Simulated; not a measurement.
**SiCCl (quartet): correlated methods under varied settings at a displaced geometry (v2)**

Aim: run SiCCl (quartet) at one geometry under a spread of methods and options, and see what each costs and gives.

Method: the settings change from run to run; program: unnamed code, Gaussian basis.

20 further runs of the same task are left out: 4 that didn't finish, 16 set aside as unsound or not needed.

### 1 What is computed

The geometry is a PBE0/def2-TZVP stationary point (not a proven minimum) with its atoms shifted at random (size 0.100 Å).

3 atoms, charge 0, spin multiplicity 4.

Atoms are counted from 1 here; the program's logs count them from 0.

Bond lengths: C1–Si2 1.865 Å, Si2–Cl3 2.097 Å. Angles: C1–Si2–Cl3 102.3°.

### 2 HF/def2-SVP

in.yaml

```yaml
crystal:
  periodic: [false, false, false]
  atoms:
    - {symbol: C, position_ang: [0.102707, -0.888639, 1.813010]}
    - {symbol: Si, position_ang: [-0.062167, 0.623782, 0.734305]}
    - {symbol: Cl, position_ang: [0.014453, -0.193102, -1.195917]}
basis:
  gaussian: {orbitals: def2-SVP, point_charges: [{charge: -0.50, position_ang: [4.836, 0.350, 0.078]}]}
magnetization: {spin_polarized: true, initial_magnetization: 3}
hamiltonian: {xc: hf}
output: {orbitals: {seedname: orbitals}}
```

Run with:

```console
> dft run in.yaml --threads 1 --pin off --events-out ev --progress --plain --max-ram 2393MiB
```

The program printed:

```text
Functional definition: HF
  name "HF"
  cite "Fock, Z. Phys. 61, 126 (1930) doi:10.1007/BF01340294"
  parent pbe
  exchange = exact_x
  correlation = 0
471 factors; integrals over basis functions are off by at most 8.7e-4 eV
mean field evaluation 1: about -21383.6315 eV, gradient 1.1e1 eV
mean field evaluation 2: about -21383.6335 eV, gradient 1.1e1 eV
mean field evaluation 4: about -21385.1001 eV, gradient 2.7e0 eV
mean field evaluation 8: about -21385.6946 eV, gradient 3.0e-1 eV
mean field evaluation 16: about -21385.6990 eV, gradient 9.9e-3 eV
mean field evaluation 32: about -21385.6992 eV, gradient 3.3e-3 eV
mean field evaluation 64: about -21385.6991 eV, gradient 1.7e-3 eV
mean field evaluation 96: about -21385.6978 eV, gradient 6.5e-2 eV
mean field evaluation 128: about -21385.6990 eV, gradient 8.8e-4 eV
mean field -21385.69923381 eV, -785.9099510951 hartree, gradient 5.7e-6 eV, S^2 3.778352; 2 other end points of the search recorded, 0 dependent functions left out
reference -21385.69923381 eV, -785.9099510951 hartree; 20, 17 occupied and 30, 33 virtual orbitals, 471 factors
Total energy: -21385.69923381 eV, -785.9099510951 hartree
```

Run time: 0.9 s. Hardware: 1 thread of Intel Xeon 6975P-C, shared host.

From the report: ⟨S²⟩ of the determinant 3.778 (pure quartet: 3.75).

### 3 NEVPT2(3,4)/6-31G

in.yaml

```yaml
crystal:
  periodic: [false, false, false]
  atoms:
    - {symbol: C, position_ang: [0.102707, -0.888639, 1.813010]}
    - {symbol: Si, position_ang: [-0.062167, 0.623782, 0.734305]}
    - {symbol: Cl, position_ang: [0.014453, -0.193102, -1.195917]}
basis:
  gaussian: {orbitals: 6-31G}
magnetization: {spin_polarized: false, initial_magnetization: 3}
correlation: {method: sc_nevpt2, electrons: all, active_space: {window: {electrons: 3, orbitals: 4}, states: [{multiplicity: 4, weights: [0.5, 1]}]}}
```

Same command.

The program printed:

```text
Functional definition: HF
  name "HF"
  cite "Fock, Z. Phys. 61, 126 (1930) doi:10.1007/BF01340294"
  parent pbe
  exchange = exact_x
  correlation = 0
739 factors; integrals over basis functions are off by at most 6.4e-8 eV
mean field evaluation 1: about -21388.2450 eV, gradient 1.1e1 eV
mean field evaluation 2: about -21388.3441 eV, gradient 1.1e1 eV
mean field evaluation 4: about -21389.7023 eV, gradient 2.6e0 eV
mean field evaluation 8: about -21390.2342 eV, gradient 8.7e-1 eV
mean field evaluation 16: about -21390.2753 eV, gradient 1.3e-4 eV
mean field evaluation 32: about -21389.3673 eV, gradient 5.9e0 eV
mean field -21390.27528914 eV, -786.0781180264 hartree, gradient 5.5e-6 eV, S^2 3.750000; 2 other end points of the search recorded, 0 dependent functions left out
reference -21390.27528914 eV, -786.0781180264 hartree; 20, 17 occupied and 15, 18 virtual orbitals, 739 factors
state -21389.39713507 eV, -786.0458464599 hartree
state -21387.24202337 eV, -785.9666475655 hartree
state -21389.39713507 eV, -786.0458464599 hartree; corrected -21393.68732800 eV, -786.2035081419 hartree
state -21387.24202337 eV, -785.9666475655 hartree; corrected -21390.71794439 eV, -786.0943853069 hartree
Total energy: -21391.70773893 eV, -786.1307595853 hartree
```

It took 0.72 s on 1 thread of Intel Xeon 6975P-C, shared host.

From the report: 2 determinants; active occupations (of the averaged states) 1.00, 1.00, 0.67, 0.33.

### 4 MP2 on ROHF/cc-pVDZ

in.yaml

```yaml
crystal:
  periodic: [false, false, false]
  atoms:
    - {symbol: C, position_ang: [0.102707, -0.888639, 1.813010]}
    - {symbol: Si, position_ang: [-0.062167, 0.623782, 0.734305]}
    - {symbol: Cl, position_ang: [0.014453, -0.193102, -1.195917]}
basis:
  gaussian: {orbitals: cc-pVDZ}
magnetization: {spin_polarized: false, initial_magnetization: 3}
correlation: {method: mp2, electrons: all}
scf: {lower_state_search: off}
```

Launched as before.

The program printed:

```text
Functional definition: HF
  name "HF"
  cite "Fock, Z. Phys. 61, 126 (1930) doi:10.1007/BF01340294"
  parent pbe
  exchange = exact_x
  correlation = 0
these checks for a lower state are left out or cut short: stability, starts, cluster_reference, orbital_swaps, neighbouring_geometries, increment
513 factors; integrals over basis functions are off by at most 8.4e-4 eV
mean field evaluation 1: about -21391.3411 eV, gradient 1.2e1 eV
mean field evaluation 2: about -21391.3462 eV, gradient 1.2e1 eV
mean field evaluation 4: about -21392.6423 eV, gradient 2.8e0 eV
mean field evaluation 8: about -21393.1400 eV, gradient 5.5e-1 eV
mean field evaluation 16: about -21393.1526 eV, gradient 3.6e-6 eV
mean field -21393.15260367 eV, -786.1838573852 hartree, gradient 3.6e-6 eV, S^2 3.750000; 0 other end points of the search recorded, 0 dependent functions left out
reference -21393.15260367 eV, -786.1838573852 hartree; 20, 17 occupied and 30, 33 virtual orbitals, 513 factors
second order -7.64336407 eV of doubles, -0.04213766 eV of singles
Total energy: -21400.83810541 eV, -786.4662943646 hartree
Checks for a lower state left out: stability, starts, cluster_reference, orbital_swaps, neighbouring_geometries, increment
```

Wall time 0.27 s (1 thread of Intel Xeon 6975P-C, shared host).

### 5 CCSD/6-31G*

Changes to in.yaml since step 4:

```diff
@@ -7,5 +7,5 @@
 basis:
-  gaussian: {orbitals: cc-pVDZ}
+  gaussian: {orbitals: "6-31G*"}
 magnetization: {spin_polarized: false, initial_magnetization: 3}
-correlation: {method: mp2, electrons: all}
-scf: {lower_state_search: off}
+hamiltonian: {xc: {name: PBE0}}
+correlation: {method: ccsd, electrons: outside_noble_gas, diis_vectors: 4}
```

The command is unchanged.

The program printed:

```text
Functional definition: PBE0
  name "PBE0"
  cite "Adamo & Barone, J. Chem. Phys. 110, 6158 (1999) doi:10.1063/1.478522"
  cite "Perdew, Burke & Ernzerhof, Phys. Rev. Lett. 77, 3865 (1996) doi:10.1103/PhysRevLett.77.3865"
  parent pbe
  parameter a = 0.25
  parameter kappa = 0.804
  parameter beta = 0.06672455060314922
  exchange = (1 - a)*pbe_x(kappa = kappa, mu = beta*pi^2/3) + a*exact_x
  correlation = pbe_c(beta = beta)
474 factors; integrals over basis functions are off by at most 7.3e-4 eV
mean field evaluation 1: about -21420.6536 eV, gradient 1.8e1 eV
mean field evaluation 2: about -21420.7038 eV, gradient 1.8e1 eV
mean field evaluation 4: about -21421.9938 eV, gradient 7.7e0 eV
mean field evaluation 8: about -21422.4221 eV, gradient 7.4e-1 eV
mean field evaluation 16: about -21422.4369 eV, gradient 1.3e-3 eV
mean field -21422.43688940 eV, -787.2600350361 hartree, gradient 4.6e-6 eV, S^2 3.750000; 0 other end points of the search recorded, 0 dependent functions left out
mean field evaluation 32: about -21392.0639 eV, gradient 3.0e-1 eV
mean field evaluation 64: about -21392.0371 eV, gradient 4.9e-1 eV
11 core orbitals not correlated: weight in the atoms' cores, before any rotation towards them, 1.000 or more for the frozen orbitals, at most 0.000 for the correlated occupied ones
reference -21391.26898933 eV, -786.1146358351 hartree; 9, 6 occupied and 33, 36 virtual orbitals, 474 factors
second order -7.74730548 eV of doubles, -0.34827556 eV of singles
cycle   1  -8.38546626 eV  change   -2.9e-1 eV  update   9.4e-2
cycle   2  -8.63178799 eV  change   -2.5e-1 eV  update   3.7e-2
cycle   3  -8.72364520 eV  change   -9.2e-2 eV  update   1.5e-2
cycle   4  -8.72878928 eV  change   -5.1e-3 eV  update   5.2e-3
cycle   5  -8.72847268 eV  change    3.2e-4 eV  update   2.3e-3
cycle   6  -8.72810686 eV  change    3.7e-4 eV  update   9.5e-4
cycle   7  -8.72842928 eV  change   -3.2e-4 eV  update   5.1e-4
cycle   8  -8.72842829 eV  change    1.0e-6 eV  update   2.7e-4
cycle   9  -8.72849760 eV  change   -6.9e-5 eV  update   1.7e-4
cycle  10  -8.72844969 eV  change    4.8e-5 eV  update   9.8e-5
cycle  11  -8.72846762 eV  change   -1.8e-5 eV  update   4.9e-5
cycle  12  -8.72845487 eV  change    1.3e-5 eV  update   2.6e-5
cycle  13  -8.72845926 eV  change   -4.4e-6 eV  update   1.2e-5
Total energy: -21399.99744859 eV, -786.4354007965 hartree
```

It took 1.9 s on 1 thread of Intel Xeon 6975P-C, shared host.

From the report: correlation -8.7285 eV; T1 0.018; largest double amplitude 0.09. The orbitals are Kohn-Sham ones, so correlation energy and T1 don't compare with those on Hartree-Fock orbitals.

### 6 CASSCF(5,5)/cc-pVDZ

in.yaml

```yaml
crystal:
  periodic: [false, false, false]
  atoms:
    - {symbol: C, position_ang: [0.102707, -0.888639, 1.813010]}
    - {symbol: Si, position_ang: [-0.062167, 0.623782, 0.734305]}
    - {symbol: Cl, position_ang: [0.014453, -0.193102, -1.195917]}
basis:
  gaussian: {orbitals: cc-pVDZ}
magnetization: {spin_polarized: false, initial_magnetization: 3}
correlation: {active_space: {window: {electrons: 5, orbitals: 5}}}
accuracy: high
```

Same command.

The program printed:

```text
Functional definition: HF
  name "HF"
  cite "Fock, Z. Phys. 61, 126 (1930) doi:10.1007/BF01340294"
  parent pbe
  exchange = exact_x
  correlation = 0
1056 factors; integrals over basis functions are off by at most 3.4e-9 eV
mean field evaluation 1: about -21391.3326 eV, gradient 1.2e1 eV
mean field evaluation 2: about -21391.3433 eV, gradient 1.2e1 eV
mean field evaluation 4: about -21392.6426 eV, gradient 2.8e0 eV
mean field evaluation 8: about -21393.1409 eV, gradient 5.5e-1 eV
mean field evaluation 16: about -21393.1527 eV, gradient 9.1e-9 eV
mean field -21393.15271882 eV, -786.1838616168 hartree, gradient 2.3e-8 eV, S^2 3.750000; 0 other end points of the search recorded, 0 dependent functions left out
reference -21393.15271882 eV, -786.1838616168 hartree; 20, 17 occupied and 30, 33 virtual orbitals, 1056 factors
state -21393.71568348 eV, -786.2045501865 hartree
Total energy: -21393.71568348 eV, -786.2045501865 hartree
```

Run time: 1.5 s. Hardware: 1 thread of Intel Xeon 6975P-C, shared host.

From the report: 25 determinants; active occupations 1.92, 1.00, 1.00, 1.00, 0.08.

### 7 MP2 on ROHF/def2-SVP

Changes to in.yaml since step 6:

```diff
@@ -7,5 +7,5 @@
 basis:
-  gaussian: {orbitals: cc-pVDZ}
+  gaussian: {orbitals: def2-SVP, point_charges: [{charge: 0.50, position_ang: [4.336, 0.882, -0.125]}]}
 magnetization: {spin_polarized: false, initial_magnetization: 3}
-correlation: {active_space: {window: {electrons: 5, orbitals: 5}}}
-accuracy: high
+correlation: {method: mp2, electrons: outside_noble_gas}
+scf: {lower_state_search: off}
```

Launched as before.

The program printed:

```text
Functional definition: HF
  name "HF"
  cite "Fock, Z. Phys. 61, 126 (1930) doi:10.1007/BF01340294"
  parent pbe
  exchange = exact_x
  correlation = 0
these checks for a lower state are left out or cut short: stability, starts, cluster_reference, orbital_swaps, neighbouring_geometries, increment
471 factors; integrals over basis functions are off by at most 8.7e-4 eV
mean field evaluation 1: about -21383.5736 eV, gradient 1.2e1 eV
mean field evaluation 2: about -21383.5753 eV, gradient 1.2e1 eV
mean field evaluation 4: about -21384.9008 eV, gradient 3.0e0 eV
mean field evaluation 8: about -21385.4902 eV, gradient 5.8e-1 eV
mean field -21385.50199961 eV, -785.9027028717 hartree, gradient 5.9e-6 eV, S^2 3.750000; 0 other end points of the search recorded, 0 dependent functions left out
11 core orbitals not correlated: weight in the atoms' cores, before any rotation towards them, 1.000 or more for the frozen orbitals, at most 0.000 for the correlated occupied ones
reference -21385.50199961 eV, -785.9027028717 hartree; 9, 6 occupied and 30, 33 virtual orbitals, 471 factors
second order -7.10781959 eV of doubles, -0.04161423 eV of singles
Total energy: -21392.65143343 eV, -786.1654397185 hartree
Checks for a lower state left out: stability, starts, cluster_reference, orbital_swaps, neighbouring_geometries, increment
```

It took 0.18 s on 1 thread of Intel Xeon 6975P-C, shared host.

### 8 NEVPT2(5,6)/6-31G

in.yaml

```yaml
crystal:
  periodic: [false, false, false]
  atoms:
    - {symbol: C, position_ang: [0.102707, -0.888639, 1.813010]}
    - {symbol: Si, position_ang: [-0.062167, 0.623782, 0.734305]}
    - {symbol: Cl, position_ang: [0.014453, -0.193102, -1.195917]}
basis:
  gaussian: {orbitals: 6-31G, point_charges: [{charge: 1.00, position_ang: [3.235, -0.104, -0.598]}]}
magnetization: {spin_polarized: false, initial_magnetization: 3}
correlation: {method: sc_nevpt2, electrons: all, active_space: {window: {electrons: 5, orbitals: 6}, states: [{multiplicity: 4, weights: [1, 0.5, 1, 0.5]}]}}
```

Launched as before.

The program printed:

```text
Functional definition: HF
  name "HF"
  cite "Fock, Z. Phys. 61, 126 (1930) doi:10.1007/BF01340294"
  parent pbe
  exchange = exact_x
  correlation = 0
739 factors; integrals over basis functions are off by at most 6.3e-8 eV
mean field evaluation 1: about -21388.2153 eV, gradient 1.1e1 eV
mean field evaluation 2: about -21388.3251 eV, gradient 1.1e1 eV
mean field evaluation 4: about -21389.6635 eV, gradient 2.6e0 eV
mean field evaluation 8: about -21390.2321 eV, gradient 4.5e-1 eV
mean field evaluation 16: about -21390.2547 eV, gradient 1.7e-6 eV
mean field -21390.25471057 eV, -786.0773617782 hartree, gradient 3.5e-6 eV, S^2 3.750000; 0 other end points of the search recorded, 0 dependent functions left out
reference -21390.25471057 eV, -786.0773617782 hartree; 20, 17 occupied and 15, 18 virtual orbitals, 739 factors
state -21390.84398930 eV, -786.0990173720 hartree
state -21389.61631418 eV, -786.0539011435 hartree
state -21388.34415433 eV, -786.0071501312 hartree
state -21388.12510861 eV, -785.9991003496 hartree
state -21390.84398930 eV, -786.0990173720 hartree; corrected -21393.72431475 eV, -786.2048673798 hartree
state -21389.61631418 eV, -786.0539011435 hartree; corrected -21392.46741657 eV, -786.1586772237 hartree
state -21388.34415433 eV, -786.0071501312 hartree; corrected -21391.20812667 eV, -786.1123991734 hartree
state -21388.12510861 eV, -785.9991003496 hartree; corrected -21391.02116364 eV, -786.1055284090 hartree
Total energy: -21392.22557717 eV, -786.1497897899 hartree
```

It took 1.3 s on 1 thread of Intel Xeon 6975P-C, shared host.

From the report: 90 determinants; active occupations (of the averaged states) 1.57, 1.18, 0.97, 0.84, 0.42, 0.01.

### 9 HF/cc-pVDZ

in.yaml

```yaml
crystal:
  periodic: [false, false, false]
  atoms:
    - {symbol: C, position_ang: [0.102707, -0.888639, 1.813010]}
    - {symbol: Si, position_ang: [-0.062167, 0.623782, 0.734305]}
    - {symbol: Cl, position_ang: [0.014453, -0.193102, -1.195917]}
basis:
  gaussian: {orbitals: cc-pVDZ}
magnetization: {spin_polarized: true, initial_magnetization: 3}
hamiltonian: {xc: hf}
accuracy: high
output: {orbitals: {seedname: orbitals}}
```

The command is unchanged.

The program printed:

```text
Functional definition: HF
  name "HF"
  cite "Fock, Z. Phys. 61, 126 (1930) doi:10.1007/BF01340294"
  parent pbe
  exchange = exact_x
  correlation = 0
1056 factors; integrals over basis functions are off by at most 3.4e-9 eV
mean field evaluation 1: about -21391.3384 eV, gradient 1.0e1 eV
mean field evaluation 2: about -21391.3496 eV, gradient 1.0e1 eV
mean field evaluation 4: about -21392.7248 eV, gradient 2.6e0 eV
mean field evaluation 8: about -21393.2229 eV, gradient 2.9e-1 eV
mean field evaluation 16: about -21393.2261 eV, gradient 1.9e-8 eV
mean field evaluation 32: about -21393.2264 eV, gradient 1.7e-8 eV
mean field evaluation 64: about -21393.2091 eV, gradient 3.0e-1 eV
mean field evaluation 96: about -21393.2258 eV, gradient 7.5e-2 eV
mean field -21393.22641263 eV, -786.1865698144 hartree, gradient 2.1e-8 eV, S^2 3.783024; 3 other end points of the search recorded, 0 dependent functions left out
reference -21393.22641263 eV, -786.1865698144 hartree; 20, 17 occupied and 30, 33 virtual orbitals, 1056 factors
Total energy: -21393.22641263 eV, -786.1865698144 hartree
```

It took 1.6 s on 1 thread of Intel Xeon 6975P-C, shared host.

From the report: ⟨S²⟩ of the determinant 3.783 (pure quartet: 3.75).

### 10 CCSD on ROHF/6-31G*

in.yaml

```yaml
crystal:
  periodic: [false, false, false]
  atoms:
    - {symbol: C, position_ang: [0.102707, -0.888639, 1.813010]}
    - {symbol: Si, position_ang: [-0.062167, 0.623782, 0.734305]}
    - {symbol: Cl, position_ang: [0.014453, -0.193102, -1.195917]}
basis:
  gaussian: {orbitals: "6-31G*"}
magnetization: {spin_polarized: false, initial_magnetization: 3}
hamiltonian: {pseudopotentials: {relativity: none}}
correlation: {method: ccsd, electrons: outside_noble_gas}
```

Launched as before.

The program printed:

```text
Functional definition: HF
  name "HF"
  cite "Fock, Z. Phys. 61, 126 (1930) doi:10.1007/BF01340294"
  parent pbe
  exchange = exact_x
  correlation = 0
474 factors; integrals over basis functions are off by at most 7.3e-4 eV
mean field evaluation 1: about -21390.0745 eV, gradient 1.2e1 eV
mean field evaluation 2: about -21390.1133 eV, gradient 1.2e1 eV
mean field evaluation 4: about -21391.4622 eV, gradient 2.7e0 eV
mean field evaluation 8: about -21391.9657 eV, gradient 1.1e0 eV
mean field evaluation 16: about -21392.0008 eV, gradient 1.7e-5 eV
mean field evaluation 32: about -21384.7843 eV, gradient 2.0e1 eV
mean field evaluation 64: about -21388.8721 eV, gradient 2.3e-2 eV
mean field -21392.00082623 eV, -786.1415303451 hartree, gradient 1.4e-6 eV, S^2 3.750000; 0 other end points of the search recorded, 0 dependent functions left out
mean field evaluation 96: about -21392.0282 eV, gradient 7.4e-1 eV
mean field evaluation 128: about -21391.9172 eV, gradient 1.3e0 eV
11 core orbitals not correlated: weight in the atoms' cores, before any rotation towards them, 1.000 or more for the frozen orbitals, at most 0.000 for the correlated occupied ones
reference -21392.00082623 eV, -786.1415303451 hartree; 9, 6 occupied and 33, 36 virtual orbitals, 474 factors
second order -6.94034295 eV of doubles, -0.03848366 eV of singles
cycle   1  -7.69276784 eV  change   -7.1e-1 eV  update   9.1e-2
cycle   2  -8.00180810 eV  change   -3.1e-1 eV  update   4.2e-2
cycle   3  -8.09272025 eV  change   -9.1e-2 eV  update   2.9e-2
cycle   4  -8.11622140 eV  change   -2.4e-2 eV  update   1.8e-2
cycle   5  -8.13301574 eV  change   -1.7e-2 eV  update   9.3e-3
cycle   6  -8.14303545 eV  change   -1.0e-2 eV  update   4.4e-3
cycle   7  -8.14446584 eV  change   -1.4e-3 eV  update   1.9e-3
cycle   8  -8.14469904 eV  change   -2.3e-4 eV  update   7.9e-4
cycle   9  -8.14491869 eV  change   -2.2e-4 eV  update   3.7e-4
cycle  10  -8.14475080 eV  change    1.7e-4 eV  update   1.6e-4
cycle  11  -8.14484481 eV  change   -9.4e-5 eV  update   7.3e-5
cycle  12  -8.14481961 eV  change    2.5e-5 eV  update   3.4e-5
cycle  13  -8.14482091 eV  change   -1.3e-6 eV  update   1.6e-5
Total energy: -21400.14564714 eV, -786.4408469927 hartree
```

Wall time 1.6 s (1 thread of Intel Xeon 6975P-C, shared host).

From the report: correlation -8.1448 eV; T1 0.042; largest double amplitude 0.09.

### 11 The runs in one table

Where basis and cores are those of an earlier UCCSDT(Q)/cc-pVDZ run (-21402.0052 eV), and the state is the same kind, the miss against it is given.

```
                                                            level         correlated  functions  energy (eV)  from UCCSDT(Q) (meV)    time
                              HF/def2-SVP (beside a point charge)                            50  -21385.6992                         0.9 s
                       NEVPT2(3,4)/6-31G (mean of several states)                all         35  -21391.7077                        0.72 s
                                              MP2 on ROHF/cc-pVDZ                all         50  -21400.8381                        0.27 s
                                   CCSD/6-31G* (on PBE0 orbitals)  outside noble gas         53  -21399.9974                         1.9 s
                                              CASSCF(5,5)/cc-pVDZ                            50  -21393.7157                8289.6   1.5 s
                     MP2 on ROHF/def2-SVP (beside a point charge)  outside noble gas         50  -21392.6514                        0.18 s
NEVPT2(5,6)/6-31G (mean of several states, beside a point charge)                all         35  -21392.2256                         1.3 s
                                                       HF/cc-pVDZ                            50  -21393.2264                8778.8   1.6 s
                                              CCSD on ROHF/6-31G*  outside noble gas         53  -21400.1456                         1.6 s
```

### 12 What came out

```
quantity                                                 value
    runs                                                     9
quickest  MP2 on ROHF/def2-SVP (beside a point charge), 0.18 s
 slowest                 CCSD/6-31G* (on PBE0 orbitals), 1.9 s
```

In words: Total energies in different bases, with other cores or another treatment of relativity can't be set against each other. CCSD/6-31G* (on PBE0 orbitals) took 10 times as long as MP2 on ROHF/def2-SVP (beside a point charge); the jobs differ in more than the method. Hartree-Fock, CASSCF and CASCI lack dynamic correlation by design.
